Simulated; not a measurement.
### Question
MoSe$_{2}$ in space group P6_3/mmc (No. 194; Se on 4f, Mo on 2c) is relaxed with DFT-PBE+D3(BJ) with PAW potentials. What lattice parameters of the conventional cell result?

### Answer
a = 3.277 Å, c = 12.735 Å.

### Question
Give the free coordinates with the occupied sites.

### Answer
In one choice of origin and axes:

```json
[
 {"atom": "Se", "site": "4f", "symmetry": "3m.", "x": "0.6667", "y": "0.3333", "z": "0.1186"},
 {"atom": "Mo", "site": "2c", "symmetry": "-6m2", "x": "0.3333", "y": "0.6667", "z": "0.2500"}
]
```

### Question
Is it a metal or does it have a gap at this level?

### Answer
A gap of 0.74 eV, indirect.

Measured, for comparison: gap (eV) 1.09 [bulk 2H; room temperature; as given in Carlos M. O. Bastos, Rafael Besse, Juarez L. F. Da Silva et al., Physical Review Materials (2019), arXiv:1903.08112] against 0.74; a (Å) 3.289 [room temperature; 300 K; as given in arXiv:1605.07067] against 3.277; c (Å) 12.927 [room temperature; 300 K; as given in arXiv:1605.07067] against 12.735. The calculation is for a static lattice.

The PBE+D3(BJ) relaxation kept the symmetry of its start; phonons on a q-mesh show no instability. The run is not spin-polarised. Scalar-relativistic: spin–orbit coupling is off unless named, which matters more the heavier the elements.

Potentials: the later of the program's two PAW sets.
